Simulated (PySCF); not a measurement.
**SiH₃Cl: a look at the electrons**

For SiH₃Cl, the scripts below analyse its density (charges, bond critical points, surface potential), see where an electron leaves and enters and measure its response to a uniform field.

Method: levels as typed in each script, gas phase, geometry from GFN2-xTB; program: PySCF 2.14.0.

## (1) The system as given

SMILES `Cl[SiH3]`, 5 atoms, charge 0, spin multiplicity 1.

Bond lengths: Cl1–Si2 2.010 Å, Si2–H3 1.459 Å, Si2–H4 1.458 Å, Si2–H5 1.459 Å. Angles: Cl1–Si2–H3 108.1°, Cl1–Si2–H4 108.2°, Cl1–Si2–H5 108.1°, H3–Si2–H4 110.7°, H3–Si2–H5 110.8°, H4–Si2–H5 110.7°.

Geometry (Å):

```xyz
5
ClH3Si
Cl   -1.0452    0.0000    0.0000
Si    0.9650    0.0000    0.0001
H     1.4193   -1.2584   -0.5812
H     1.4206    0.1260    1.3789
H     1.4192    1.1326   -0.7992
```

## (2) Density, bond paths and surface potential (B3LYP/def2-svpd)

Input file input.py:

```python
import numpy as np
from pyscf import gto, scf, dft
from pyscf.scf import atom_ks, atom_hf
from scipy.linalg import block_diag

def solve(mol, dm0=None, hcore=None):
    mf = (dft.UKS if mol.spin else dft.RKS)(mol, xc='b3lyp')
    mf.grids.level = 3
    mf = mf.density_fit(auxbasis='def2-universal-jkfit')
    mf.conv_tol, mf.max_cycle = 1e-8, 80
    if hcore is not None:
        mf.get_hcore = lambda *args: hcore
    mf.kernel(dm0)
    if not mf.converged:
        mf = mf.newton().run(mf.mo_coeff, mf.mo_occ, max_cycle=30)
    assert mf.converged, 'SCF not converged'
    return mf

mol = gto.M(atom='''
Cl    -1.04521     0.00001     0.00004
Si     0.96496    -0.00002     0.00005
H      1.41926    -1.25841    -0.58116
H      1.42063     0.12602     1.37895
H      1.41921     1.13260    -0.79915
''', basis='def2-svpd', charge=0, spin=0, verbose=4)
mf = solve(mol)
mf.analyze()
# spherically averaged free atoms, for the promolecule
atm = atom_ks.get_atm_nrks(mol, xc='b3lyp')
pro = block_diag(*[(atm[a[0]][2] * atm[a[0]][3]) @ atm[a[0]][2].T for a in mol._atom])
np.savez('result.npz', e=mf.e_tot, c=mf.mo_coeff, occ=mf.mo_occ, eps=mf.mo_energy, pro=pro, dip=mf.dip_moment(verbose=0), s2=mf.spin_square()[0])
```

On the command line:

```bash
> OMP_NUM_THREADS=1 python input.py
```

## (4) Removing and adding an electron (B3LYP/def2-svpd)

Edit input.py of step 2 so:

```diff
@@ -26,3 +26,12 @@
 mf = solve(mol)
-mf.analyze()
+out = dict(e0=mf.e_tot, dm0=mf.make_rdm1(), c=mf.mo_coeff, occ=mf.mo_occ, eps=mf.mo_energy)
+for name, dq, spin in [('cation', 1, 1)]:
+    ion = mol.copy().set(charge=mol.charge + dq, spin=spin).build()
+    mi = solve(ion)
+    if spin and dq > 0 and mol.nao < 130:
+        c, _, stable, _ = mi.stability(return_status=True)
+        if not stable:
+            mi = solve(ion, mi.make_rdm1(c, mi.mo_occ))
+    print(name, 'vertical energy change / eV', (mi.e_tot - mf.e_tot) * 27.211386)
+    out.update({'e_' + name: mi.e_tot, 'dm_' + name: mi.make_rdm1(), 's2_' + name: mi.spin_square()[0], 'eps_' + name: mi.mo_energy, 'occ_' + name: mi.mo_occ})
 # spherically averaged free atoms, for the promolecule
@@ -30,2 +39,2 @@
 pro = block_diag(*[(atm[a[0]][2] * atm[a[0]][3]) @ atm[a[0]][2].T for a in mol._atom])
-np.savez('result.npz', e=mf.e_tot, c=mf.mo_coeff, occ=mf.mo_occ, eps=mf.mo_energy, pro=pro, dip=mf.dip_moment(verbose=0), s2=mf.spin_square()[0])
+np.savez('result.npz', pro=pro, **out)
```

## (5) Response to an electric field (B3LYP/def2-svpd)

Input file input.py:

```python
import numpy as np
from pyscf import gto, scf, dft
from pyscf.scf import atom_ks, atom_hf
from scipy.linalg import block_diag

def solve(mol, dm0=None, hcore=None):
    mf = (dft.UKS if mol.spin else dft.RKS)(mol, xc='b3lyp')
    mf.grids.level = 3
    mf = mf.density_fit(auxbasis='def2-universal-jkfit')
    mf.conv_tol, mf.max_cycle = 1e-8, 80
    if hcore is not None:
        mf.get_hcore = lambda *args: hcore
    mf.kernel(dm0)
    if not mf.converged:
        mf = mf.newton().run(mf.mo_coeff, mf.mo_occ, max_cycle=30)
    assert mf.converged, 'SCF not converged'
    return mf

mol = gto.M(atom='''
Cl    -1.04521     0.00001     0.00004
Si     0.96496    -0.00002     0.00005
H      1.41926    -1.25841    -0.58116
H      1.42063     0.12602     1.37895
H      1.41921     1.13260    -0.79915
''', basis='def2-svpd', charge=0, spin=0, verbose=4)
field = np.array([0.004, 0.0, 0.0])  # atomic units
mol.set_common_orig(mol.atom_charges() @ mol.atom_coords() / mol.atom_charges().sum())
mf = solve(mol)
out = dict(dm0=mf.make_rdm1(), d0=mf.dip_moment(unit='AU'), e0=mf.e_tot)
for name, sign in (('p', 1), ('m', -1)):
    h = mf.get_hcore() + sign * np.einsum('x,xij->ij', field, mol.intor('int1e_r'))
    mi = solve(mol, mf.make_rdm1(), h)
    out.update({'dm' + name: mi.make_rdm1(), 'd' + name: mi.dip_moment(unit='AU'), 'e' + name: mi.e_tot})
# spherically averaged free atoms, for the promolecule
atm = atom_ks.get_atm_nrks(mol, xc='b3lyp')
pro = block_diag(*[(atm[a[0]][2] * atm[a[0]][3]) @ atm[a[0]][2].T for a in mol._atom])
np.savez('result.npz', pro=pro, **out)
```

(Steps that only read results are left out.)

Q: Predict the outcome of this session. Wanted: dipole moment; HOMO, LUMO; polarisability along the field.

As calculated:

| quantity | value |
| --- | --- |
| dipole moment (B3LYP/def2-svpd) | 1.24 D |
| HOMO, LUMO (B3LYP/def2-svpd) | -8.83, -0.34 eV |
| polarisability along the field (B3LYP/def2-svpd) | 47.7 bohr³ |

**Reading.** At B3LYP/def2-svpd: The highest Hirshfeld charge is on Si2 (+0.35 e), the lowest on Cl1 (−0.13 e). A measured dipole moment of ClH3Si is 1.31 D (NIST CCCBDB Release 22 (SRD 101), experimental dipoles); the calculated 1.24 D misses it by -0.07 D. The geometry is from GFN2-xTB, and vibration is left out. All values hold at the given geometry, in the gas phase.

**Sources of the measured values.**

NIST CCCBDB Release 22 (SRD 101), experimental dipoles reports, for the gas of ClH3Si: dipole moment 1.31 D.

Time and hardware: 3 timed runs behind this (inputs of 5 atoms) needed 4.7 to 45 s of wall time each, on one thread of Intel Xeon Platinum 8375C (Ice Lake). The hosts were shared, so the times are rough.
